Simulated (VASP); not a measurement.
**Lattice constant a of zinc-blende II-VI compounds: measurement against PBEsol**

Computed values from VASP (plane waves, PAW); cells keep the symmetry of their structure type. Static lattice, each level at its own minimum.

Here x stands for PBEsol a and y for measured a.

```csv
solid,PBEsol a (Å),measured a (Å),cut-off (eV),basis of the measured value
BeSe,5.135,5.139,520,"unstated, as measured"
ZnS,5.362,5.410,520,"room temperature, as measured"
BeTe,5.612,5.626,520,"unstated, as measured"
ZnSe,5.641,5.668,520,"room temperature, as measured"
CdS,5.838,5.832,520,"room temperature, as measured"
HgS,5.890,5.841,520,"295 K, as measured"
HgSe,6.146,6.085,520,"293 K, as measured"
CdTe,6.498,6.480,520,"room temperature, as measured"
HgTe,6.517,?,520,"room temperature, as measured"
```

Task: Using a straight line, estimate the missing y at x = 6.517 from the other rows, showing the fit.

Result: With u = x - 5.8, the rows have u = -0.6650, -0.4380, -0.1880, -0.1590, 0.0380, 0.0900, 0.3460, 0.6980. Means: u -0.034750, y 5.7601. About the means, the sum of products is 1.2312 and the sum of squares of u is 1.3015; the slope is their ratio. Least squares gives y = 5.7930 + 0.94595·u. Residuals (row less fit): -0.0249, 0.0313, 0.0108, 0.0254, 0.0031, -0.0371, -0.0353, 0.0267; standard error 0.0309 (degrees of freedom: 6). The slope is 0.946 with a standard error of 0.027. Before the fit, PBEsol less measured has mean 0.0051, mean absolute 0.0284 and median absolute 0.0225 Å over these 8 rows. At the withheld row, u = 0.7170, so y = 5.7930 + 0.94595 × 0.7170 = 6.4712 Å. The measured value is 6.460 Å, 0.0112 Å below the prediction (0.8 % of the range of y in the table). The row lies outside the fitted rows, so this is an extrapolation. From the scatter of the fitted rows alone, a prediction at this place has a standard error of 0.0385 Å, so the miss is 0.3 times that.

Plain PBEsol misses this row by 0.057 Å. These measured values aren't marked as zero-point corrected, so thermal and zero-point effects can be part of a miss beside the level's own error; see the basis column. CdS is here a metastable form; wurtzite is the usual one. HgS is here metacinnabar; cinnabar is the stable form. The rows are a random draw of 9 from the 10 solids that have both values on this basis (room or unstated temperature), of 11 computed in this series. Not drawn: V to Ni and open 4f shells, rows kept for tests, unfit runs, cells that left their space group, values derived or compiled from fits, values whose temperature is given only as extrapolated, encyclopaedia, home-page and unnamed sources, sources from 2025 on, soft halide and hydride lattices. Measured values as quoted by these papers, many of them computational: BeSe Fabio Bernardini et al., Physical review. B, Condensed matter (2000), arXiv:cond-mat/0007180; ZnS Martin Albrecht et al., Physical review. B, Condensed matter (1997), arXiv:cond-mat/9706128; BeTe Fabio Bernardini et al., Physical review. B, Condensed matter (2000), arXiv:cond-mat/0007180; ZnSe Martin Albrecht et al., Physical review. B, Condensed matter (1997), arXiv:cond-mat/9706128; CdS arXiv:1206.3780; HgS Cardona et al., (2009), arXiv:0908.2634; HgSe Cardona et al., (2009), arXiv:0908.2634; CdTe M J Lucero et al., Journal of Physics Condensed Matter (2012), arXiv:1111.4515; HgTe R. J. Cava et al., Journal of Materials Chemistry C (2013), arXiv:1302.1059.
